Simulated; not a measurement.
**BH₂+ (triplet): correlated methods under varied settings at angle H2–B1–H3 = 66.8°**

Aim: run BH₂+ (triplet) at one geometry under a spread of methods and options, and see what each costs and gives.

Method: the settings change from run to run; program: unnamed code, Gaussian basis.

12 further runs of the same task are left out: 2 for a known fault of the program, 7 that didn't finish, 3 set aside as unsound or not needed.

## (1) The system

The geometry derives from a PBE0/def2-TZVP stationary point (not a proven minimum). One angle is set to the value named; bond lengths are kept.

3 atoms, charge 1, spin multiplicity 3.

Atoms are counted from 1 here; the program's logs count them from 0.

Bond lengths: B1–H2 1.291 Å, B1–H3 1.291 Å. Angles: H2–B1–H3 66.8°.

## (2) BCCD(T) on ROHF/x2c-TZVPPall

in.yaml

```yaml
crystal:
  periodic: [false, false, false]
  atoms:
    - {symbol: B, position_ang: [0.000000, 0.000000, -0.169375]}
    - {symbol: H, position_ang: [0.000000, 0.710556, 0.908346]}
    - {symbol: H, position_ang: [0.000000, -0.710556, 0.908346]}
basis:
  gaussian: {orbitals: x2c-TZVPPall}
total_charge: 1
magnetization: {spin_polarized: false, initial_magnetization: 2}
correlation: {method: bccd_t, electrons: all}
output: {forces: true}
```

The run is started by

```sh
$ dft run in.yaml --threads 1 --pin off --events-out ev --progress --plain --max-ram 2393MiB
```

The program printed (excerpt; [...] marks lines left out):

```text
Functional definition: HF
  name "HF"
  cite "Fock, Z. Phys. 61, 126 (1930) doi:10.1007/BF01340294"
  parent pbe
[...]
341 factors; integrals over basis functions are off by at most 8.4e-4 eV
[...]
mean field -689.66559206 eV, -25.3447430361 hartree, gradient 1.5e-6 eV, S^2 2.000000; 0 other end points of the search recorded, 0 dependent functions left out
reference -689.66559206 eV, -25.3447430361 hartree; 4, 2 occupied and 55, 57 virtual orbitals, 341 factors
second order -1.92772964 eV of doubles, -0.06697010 eV of singles
cycle   1  -2.30320190 eV  change   -3.1e-1 eV  update   4.0e-2
[...]
cycle  10  -2.43195630 eV  change   -1.9e-7 eV  update   1.1e-6
perturbative correction -0.04289633 eV, -0.0015764110 hartree
[...]
Total energy: -692.14044469 eV, -25.4356921928 hartree
Relativity: scalar
Atom 0 at     0.000000     0.000000    -0.169375 Å, force    -0.000000    -0.000000     0.232156 eV/Å
Atom 1 at     0.000000     0.710556     0.908346 Å, force     0.000000    -0.035907    -0.116078 eV/Å
Atom 2 at     0.000000    -0.710556     0.908346 Å, force     0.000000     0.035907    -0.116078 eV/Å
Dipole moment:     0.000000    -0.000000     0.182526 e Å
```

Wall time 3.8 s (1 thread of Arm Neoverse V2, shared host); peak memory 0.3 GiB.

From the report: correlation -2.4749 eV; largest double amplitude 0.07.

## (3) CASSCF(2,6)/6-31G

Edit in.yaml of step 2 so:

```diff
@@ -7,6 +7,6 @@
 basis:
-  gaussian: {orbitals: x2c-TZVPPall}
+  gaussian: {orbitals: 6-31G}
 total_charge: 1
 magnetization: {spin_polarized: false, initial_magnetization: 2}
-correlation: {method: bccd_t, electrons: all}
+correlation: {active_space: {window: {electrons: 2, orbitals: 6}, states: [{multiplicity: 3, weights: [1, 1, 1]}], root: 1}}
 output: {forces: true}
```

Launched as before.

The program printed (excerpt; [...] marks lines left out):

```text
Functional definition: HF
  name "HF"
  cite "Fock, Z. Phys. 61, 126 (1930) doi:10.1007/BF01340294"
  parent pbe
[...]
290 factors; integrals over basis functions are off by at most 7.5e-8 eV
[...]
mean field -688.72892030 eV, -25.3103209838 hartree, gradient 1.3e-6 eV, S^2 2.000000; 0 other end points of the search recorded, 0 dependent functions left out
reference -688.72892030 eV, -25.3103209838 hartree; 4, 2 occupied and 9, 11 virtual orbitals, 290 factors
state -688.76542758 eV, -25.3116626018 hartree
state -685.28618530 eV, -25.1838028062 hartree
state -684.29059707 eV, -25.1472156133 hartree
[...]
Total energy: -685.28618530 eV, -25.1838028062 hartree
Atom 0 at     0.000000     0.000000    -0.169375 Å, force    -0.000000    -0.000000     2.842811 eV/Å
Atom 1 at     0.000000     0.710556     0.908346 Å, force     0.000000     0.905612    -1.421405 eV/Å
Atom 2 at     0.000000    -0.710556     0.908346 Å, force    -0.000000    -0.905612    -1.421405 eV/Å
Dipole moment:    -0.000000    -0.000000    -0.113733 e Å
```

Wall time 0.18 s (1 thread of Arm Neoverse V2, shared host).

From the report: 36 determinants; active occupations (of the averaged states) 0.67, 0.67, 0.66, 0.00, 0.00, 0.00.

## (4) CCSDT(Q)/B on UHF/STO-3G

in.yaml

```yaml
crystal:
  periodic: [false, false, false]
  atoms:
    - {symbol: B, position_ang: [0.000000, 0.000000, -0.169375]}
    - {symbol: H, position_ang: [0.000000, 0.710556, 0.908346]}
    - {symbol: H, position_ang: [0.000000, -0.710556, 0.908346]}
basis:
  gaussian: {orbitals: STO-3G}
total_charge: 1
magnetization: {spin_polarized: true, initial_magnetization: 2}
correlation: {method: ccsdt_q_b, electrons: valence}
output: {forces: true}
```

The command is unchanged.

The program printed:

```text
Functional definition: HF
  name "HF"
  cite "Fock, Z. Phys. 61, 126 (1930) doi:10.1007/BF01340294"
  parent pbe
  exchange = exact_x
  correlation = 0
92 factors; integrals over basis functions are off by at most 2.1e-8 eV
mean field evaluation 1: about -679.9458 eV, gradient 7.2e0 eV
mean field evaluation 2: about -679.9592 eV, gradient 7.2e0 eV
mean field evaluation 4: about -680.7608 eV, gradient 7.4e-1 eV
mean field evaluation 8: about -680.7742 eV, gradient 8.2e-3 eV
mean field evaluation 16: about -680.7702 eV, gradient 3.1e-1 eV
mean field -680.77419008 eV, -25.0179900401 hartree, gradient 2.3e-6 eV, S^2 2.006019; 0 other end points of the search recorded, 0 dependent functions left out
1 core orbitals not correlated: weight in the atoms' cores, before any rotation towards them, 1.000 or more for the frozen orbitals, at most 0.000 for the correlated occupied ones
reference -680.77419008 eV, -25.0179900401 hartree; 3, 1 occupied and 3, 5 virtual orbitals, 92 factors
second order -0.53882917 eV of doubles, -0.00000000 eV of singles
cycle   1  -0.74919385 eV  change   -2.1e-1 eV  update   4.3e-2
cycle   2  -0.91092783 eV  change   -1.6e-1 eV  update   2.2e-2
cycle   3  -0.92272735 eV  change   -1.2e-2 eV  update   5.9e-3
cycle   4  -0.92678802 eV  change   -4.1e-3 eV  update   1.7e-3
cycle   5  -0.92476285 eV  change    2.0e-3 eV  update   4.5e-4
cycle   6  -0.92588325 eV  change   -1.1e-3 eV  update   1.3e-4
cycle   7  -0.92547672 eV  change    4.1e-4 eV  update   4.0e-5
cycle   8  -0.92558919 eV  change   -1.1e-4 eV  update   1.2e-5
cycle   9  -0.92557138 eV  change    1.8e-5 eV  update   2.6e-6
cycle  10  -0.92557077 eV  change    6.1e-7 eV  update   3.1e-7
cycle  11  -0.92556982 eV  change    9.5e-7 eV  update   1.6e-7
cycle  12  -0.92556976 eV  change    5.5e-8 eV  update   1.8e-8
perturbative correction 0.00004395 eV, 0.0000016150 hartree
the calculation of the forces begins
Total energy: -681.69971590 eV, -25.0520024866 hartree
Atom 0 at     0.000000     0.000000    -0.169375 Å, force     0.000000    -0.000000    -0.403567 eV/Å
Atom 1 at     0.000000     0.710556     0.908346 Å, force     0.000000     1.010843     0.201784 eV/Å
Atom 2 at     0.000000    -0.710556     0.908346 Å, force     0.000000    -1.010843     0.201784 eV/Å
Dipole moment:    -0.000000     0.000000     0.143211 e Å
```

Run time: 1.2 s. Hardware: 1 thread of Arm Neoverse V2, shared host.

From the report: ⟨S²⟩ of the determinant 2.006 (pure triplet: 2.00); correlation -0.9255 eV; T1 0.011; largest double amplitude 0.09.

## (5) CISDTQ/6-31G

in.yaml

```yaml
crystal:
  periodic: [false, false, false]
  atoms:
    - {symbol: B, position_ang: [0.000000, 0.000000, -0.169375]}
    - {symbol: H, position_ang: [0.000000, 0.710556, 0.908346]}
    - {symbol: H, position_ang: [0.000000, -0.710556, 0.908346]}
basis:
  gaussian: {orbitals: 6-31G}
total_charge: 1
magnetization: {spin_polarized: false, initial_magnetization: 2}
correlation: {active_space: {ras: {orbitals: [2, 2, 9], electrons: 6, max_holes: 4, max_particles: 4}, fixed_orbitals: true}}
```

Same command.

The program printed:

```text
Functional definition: HF
  name "HF"
  cite "Fock, Z. Phys. 61, 126 (1930) doi:10.1007/BF01340294"
  parent pbe
  exchange = exact_x
  correlation = 0
190 factors; integrals over basis functions are off by at most 4.6e-4 eV
mean field evaluation 1: about -688.0764 eV, gradient 6.6e0 eV
mean field evaluation 2: about -688.0775 eV, gradient 6.6e0 eV
mean field evaluation 4: about -688.7216 eV, gradient 6.3e-1 eV
mean field evaluation 8: about -688.7289 eV, gradient 2.8e-4 eV
mean field -688.72890081 eV, -25.3103202675 hartree, gradient 1.3e-6 eV, S^2 2.000000; 0 other end points of the search recorded, 0 dependent functions left out
reference -688.72890081 eV, -25.3103202675 hartree; 4, 2 occupied and 9, 11 virtual orbitals, 190 factors
state -689.96626968 eV, -25.3557927346 hartree
Total energy: -689.96626968 eV, -25.3557927346 hartree
```

Wall time 0.42 s (1 thread of Arm Neoverse V2, shared host).

From the report: 13,696 determinants.

## (6) BCCD(T)/6-31G

in.yaml

```yaml
crystal:
  periodic: [false, false, false]
  atoms:
    - {symbol: B, position_ang: [0.000000, 0.000000, -0.169375]}
    - {symbol: H, position_ang: [0.000000, 0.710556, 0.908346]}
    - {symbol: H, position_ang: [0.000000, -0.710556, 0.908346]}
basis:
  gaussian: {orbitals: 6-31G}
total_charge: 1
magnetization: {spin_polarized: true, initial_magnetization: 2}
hamiltonian: {xc: {name: PBE0}, pseudopotentials: {relativity: none}}
correlation: {method: bccd_t, electrons: outside_noble_gas}
```

Same command.

The program printed (excerpt; [...] marks lines left out):

```text
Functional definition: PBE0
  name "PBE0"
  cite "Adamo & Barone, J. Chem. Phys. 110, 6158 (1999) doi:10.1063/1.478522"
  cite "Perdew, Burke & Ernzerhof, Phys. Rev. Lett. 77, 3865 (1996) doi:10.1103/PhysRevLett.77.3865"
  parent pbe
[...]
190 factors; integrals over basis functions are off by at most 4.6e-4 eV
[...]
mean field -691.86499897 eV, -25.4255697494 hartree, gradient 5.2e-6 eV, S^2 2.002210; 0 other end points of the search recorded, 0 dependent functions left out
1 core orbitals not correlated: weight in the atoms' cores, before any rotation towards them, 1.000 or more for the frozen orbitals, at most 0.000 for the correlated occupied ones
reference -688.73971037 eV, -25.3107175115 hartree; 3, 1 occupied and 9, 11 virtual orbitals, 190 factors
second order -0.76818952 eV of doubles, -0.03144083 eV of singles
cycle   1  -1.02590934 eV  change   -2.3e-1 eV  update   4.1e-2
[...]
cycle  10  -1.16788525 eV  change   -7.5e-7 eV  update   4.8e-7
perturbative correction -0.01160991 eV, -0.0004266565 hartree
Total energy: -689.91920553 eV, -25.3540631594 hartree
```

Run time: 0.34 s. Hardware: 1 thread of Arm Neoverse V2, shared host.

From the report: ⟨S²⟩ of the determinant 2.002 (pure triplet: 2.00); correlation -1.1795 eV; largest double amplitude 0.08.

## (7) CCSD(T) on UHF/def2-SVPD

in.yaml

```yaml
crystal:
  periodic: [false, false, false]
  atoms:
    - {symbol: B, position_ang: [0.000000, 0.000000, -0.169375]}
    - {symbol: H, position_ang: [0.000000, 0.710556, 0.908346]}
    - {symbol: H, position_ang: [0.000000, -0.710556, 0.908346]}
basis:
  gaussian: {orbitals: def2-SVPD}
total_charge: 1
magnetization: {spin_polarized: true, initial_magnetization: 2}
correlation: {method: ccsd_t, electrons: outside_noble_gas}
scf: {lower_state_search: light}
output: {forces: true}
```

The command is unchanged.

The program printed (excerpt; [...] marks lines left out):

```text
Functional definition: HF
  name "HF"
  cite "Fock, Z. Phys. 61, 126 (1930) doi:10.1007/BF01340294"
  parent pbe
[...]
360 factors; integrals over basis functions are off by at most 2.2e-3 eV
[...]
mean field -688.81320746 eV, -25.3134184799 hartree, gradient 1.3e-6 eV, S^2 2.007620; 1 other end points of the search recorded, 0 dependent functions left out
determinant -688.81320746 eV, -25.3134184799 hartree, with singles and doubles -690.47534614 eV, -25.3745009498 hartree
determinant -685.45854456 eV, -25.1901368920 hartree, with singles and doubles -687.26218315 eV, -25.2564193876 hartree
1 core orbitals not correlated: weight in the atoms' cores, before any rotation towards them, 1.000 or more for the frozen orbitals, at most 0.000 for the correlated occupied ones
reference -688.81320746 eV, -25.3134184799 hartree; 3, 1 occupied and 32, 34 virtual orbitals, 360 factors
second order -1.22511964 eV of doubles, -0.00000000 eV of singles
cycle   1  -1.64012120 eV  change   -9.6e-2 eV  update   1.5e-2
[...]
cycle   9  -1.65108264 eV  change    8.7e-7 eV  update   7.6e-7
perturbative correction -0.02852201 eV, -0.0010481647 hartree
[...]
Total energy: -690.49281211 eV, -25.3751428123 hartree
Atom 0 at     0.000000     0.000000    -0.169375 Å, force    -0.000000     0.000000    -0.189734 eV/Å
Atom 1 at     0.000000     0.710556     0.908346 Å, force     0.000000     0.050416     0.094867 eV/Å
Atom 2 at     0.000000    -0.710556     0.908346 Å, force     0.000000    -0.050416     0.094867 eV/Å
Dipole moment:     0.000000     0.000000     0.181151 e Å
```

Run time: 0.73 s. Hardware: 1 thread of Arm Neoverse V2, shared host.

From the report: ⟨S²⟩ of the determinant 2.008 (pure triplet: 2.00); correlation -1.6796 eV; T1 0.014; largest double amplitude 0.07.

## (8) HF/def2-SVP

in.yaml

```yaml
crystal:
  periodic: [false, false, false]
  atoms:
    - {symbol: B, position_ang: [0.000000, 0.000000, -0.169375]}
    - {symbol: H, position_ang: [0.000000, 0.710556, 0.908346]}
    - {symbol: H, position_ang: [0.000000, -0.710556, 0.908346]}
basis:
  gaussian: {orbitals: def2-SVP}
total_charge: 1
magnetization: {spin_polarized: true, initial_magnetization: 2}
hamiltonian: {xc: hf}
output: {forces: true, orbitals: {seedname: orbitals}}
```

Launched as before.

The program printed (excerpt; [...] marks lines left out):

```text
Functional definition: HF
  name "HF"
  cite "Fock, Z. Phys. 61, 126 (1930) doi:10.1007/BF01340294"
  parent pbe
[...]
252 factors; integrals over basis functions are off by at most 9.9e-4 eV
[...]
mean field -688.77349106 eV, -25.3119589290 hartree, gradient 2.6e-5 eV, S^2 2.006900; 0 other end points of the search recorded, 0 dependent functions left out
[...]
reference -688.77349106 eV, -25.3119589290 hartree; 4, 2 occupied and 20, 22 virtual orbitals, 252 factors
Total energy: -688.77349106 eV, -25.3119589290 hartree
Atom 0 at     0.000000     0.000000    -0.169375 Å, force    -0.000000     0.000000     0.367178 eV/Å
Atom 1 at     0.000000     0.710556     0.908346 Å, force    -0.000000    -0.085437    -0.183589 eV/Å
Atom 2 at     0.000000    -0.710556     0.908346 Å, force     0.000000     0.085437    -0.183589 eV/Å
Dipole moment:     0.000000     0.000000     0.182749 e Å
```

Wall time 0.09 s (1 thread of Arm Neoverse V2, shared host).

From the report: ⟨S²⟩ of the determinant 2.007 (pure triplet: 2.00).

## (9) BCCD on UHF/cc-pVDZ

in.yaml

```yaml
crystal:
  periodic: [false, false, false]
  atoms:
    - {symbol: B, position_ang: [0.000000, 0.000000, -0.169375]}
    - {symbol: H, position_ang: [0.000000, 0.710556, 0.908346]}
    - {symbol: H, position_ang: [0.000000, -0.710556, 0.908346]}
basis:
  gaussian: {orbitals: cc-pVDZ, point_charges: [{charge: 1.00, position_ang: [3.983, -0.171, -0.137]}]}
total_charge: 1
magnetization: {spin_polarized: true, initial_magnetization: 2}
hamiltonian: {pseudopotentials: {relativity: none}}
correlation: {method: bccd, electrons: all}
scf: {lower_state_search: light}
output: {forces: true}
```

The command is unchanged.

The program printed (excerpt; [...] marks lines left out):

```text
Functional definition: HF
  name "HF"
  cite "Fock, Z. Phys. 61, 126 (1930) doi:10.1007/BF01340294"
  parent pbe
[...]
220 factors; integrals over basis functions are off by at most 1.2e-3 eV
[...]
mean field -685.88057317 eV, -25.2056461576 hartree, gradient 3.1e-6 eV, S^2 2.007952; 1 other end points of the search recorded, 0 dependent functions left out
determinant -685.88057317 eV, -25.2056461576 hartree, with singles and doubles -687.53897599 eV, -25.2665913370 hartree
determinant -682.54923255 eV, -25.0832216478 hartree, with singles and doubles -684.34826086 eV, -25.1493347185 hartree
reference -685.88057317 eV, -25.2056461576 hartree; 4, 2 occupied and 20, 22 virtual orbitals, 220 factors
second order -1.21694147 eV of doubles, -0.00000000 eV of singles
cycle   1  -1.64364767 eV  change   -1.0e-1 eV  update   1.4e-2
[...]
cycle   9  -1.65050291 eV  change    6.8e-7 eV  update   1.2e-6
[...]
Total energy: -687.53107609 eV, -25.2663010209 hartree
Atom 0 at     0.000000     0.000000    -0.169375 Å, force    -0.481332     0.015894    -0.201178 eV/Å
Atom 1 at     0.000000     0.710556     0.908346 Å, force    -0.177711     0.199795     0.148891 eV/Å
Atom 2 at     0.000000    -0.710556     0.908346 Å, force    -0.175467    -0.179461     0.141066 eV/Å
Dipole moment:    -0.101448     0.004748     0.190194 e Å
```

Wall time 0.52 s (1 thread of Arm Neoverse V2, shared host).

From the report: ⟨S²⟩ of the determinant 2.008 (pure triplet: 2.00); correlation -1.6505 eV; largest double amplitude 0.07.

## (10) CASSCF(4,8)/6-31G*

in.yaml

```yaml
crystal:
  periodic: [false, false, false]
  atoms:
    - {symbol: B, position_ang: [0.000000, 0.000000, -0.169375]}
    - {symbol: H, position_ang: [0.000000, 0.710556, 0.908346]}
    - {symbol: H, position_ang: [0.000000, -0.710556, 0.908346]}
basis:
  gaussian: {orbitals: "6-31G*"}
total_charge: 1
magnetization: {spin_polarized: false, initial_magnetization: 2}
correlation: {active_space: {window: {electrons: 4, orbitals: 8}, states: [{multiplicity: 3, weights: [0.5, 1, 1]}, {multiplicity: 5, weights: [1]}]}}
output: {forces: true}
```

Launched as before.

The program printed (excerpt; [...] marks lines left out):

```text
Functional definition: HF
  name "HF"
  cite "Fock, Z. Phys. 61, 126 (1930) doi:10.1007/BF01340294"
  parent pbe
[...]
333 factors; integrals over basis functions are off by at most 8.8e-8 eV
[...]
mean field -689.08829667 eV, -25.3235278217 hartree, gradient 3.1e-6 eV, S^2 2.000000; 0 other end points of the search recorded, 0 dependent functions left out
reference -689.08829667 eV, -25.3235278217 hartree; 4, 2 occupied and 15, 17 virtual orbitals, 333 factors
state -690.10999919 eV, -25.3610746970 hartree
state -686.69955944 eV, -25.2357433477 hartree
state -686.20432090 eV, -25.2175436669 hartree
state -681.80179674 eV, -25.0557538882 hartree
[...]
Total energy: -685.64590762 eV, -25.1970223575 hartree
Atom 0 at     0.000000     0.000000    -0.169375 Å, force    -0.000000    -0.000000    -2.026064 eV/Å
Atom 1 at     0.000000     0.710556     0.908346 Å, force     0.000000     0.987399     1.013032 eV/Å
Atom 2 at     0.000000    -0.710556     0.908346 Å, force    -0.000000    -0.987399     1.013032 eV/Å
Dipole moment:    -0.000000     0.000000     0.328106 e Å
```

It took 1.8 s on 1 thread of Arm Neoverse V2, shared host.

From the report: 784 determinants; active occupations (of the averaged states) 1.66, 0.86, 0.73, 0.73, 0.02, 0.01, 0.00, 0.00.

## (11) The runs in one table

```csv
level,correlated,functions,energy (eV),time
BCCD(T) on ROHF/x2c-TZVPPall,all,59,-692.1404,3.8 s
"CASSCF(2,6)/6-31G (excited root 1 of an average)",,13,-685.2862,0.18 s
CCSDT(Q)/B on UHF/STO-3G,valence,7,-681.6997,1.2 s
CISDTQ/6-31G,all,13,-689.9663,0.42 s
BCCD(T)/6-31G (on PBE0 orbitals),outside noble gas,13,-689.9192,0.34 s
CCSD(T) on UHF/def2-SVPD,outside noble gas,36,-690.4928,0.73 s
HF/def2-SVP,,24,-688.7735,0.09 s
BCCD on UHF/cc-pVDZ (beside a point charge),all,24,-687.5311,0.52 s
"CASSCF(4,8)/6-31G* (mean of several states)",,19,-685.6459,1.8 s
```

## (12) Summary of results

```
quantity                                value
    runs                                    9
quickest                  HF/def2-SVP, 0.09 s
 slowest  BCCD(T) on ROHF/x2c-TZVPPall, 3.8 s
```

In words: Total energies in different bases, with other cores or another treatment of relativity can't be set against each other. BCCD(T) on ROHF/x2c-TZVPPall took 42 times as long as HF/def2-SVP; the jobs differ in more than the method.
